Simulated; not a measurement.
CuCl (zinc blende, F-43m) is relaxed with DFT-PBEsol with PAW potentials. What lattice parameters of the conventional cell result?

a = 5.290 Å.

Is it a metal or does it have a gap at this level?

A gap of 0.55 eV, direct.

Measured, for comparison: gap (eV) 3.39 [0 K or low temperature; 2 K; as given in arXiv:1206.3780] against 0.55; a (Å) 5.409 [0 K or low temperature; extrapolated to low temperature; as given in arXiv:1206.3780] against 5.290. The calculation is for a static lattice.

Symmetry was held in the PBEsol relaxation. No spin polarisation was allowed.

Potentials: the later of the program's two PAW sets.
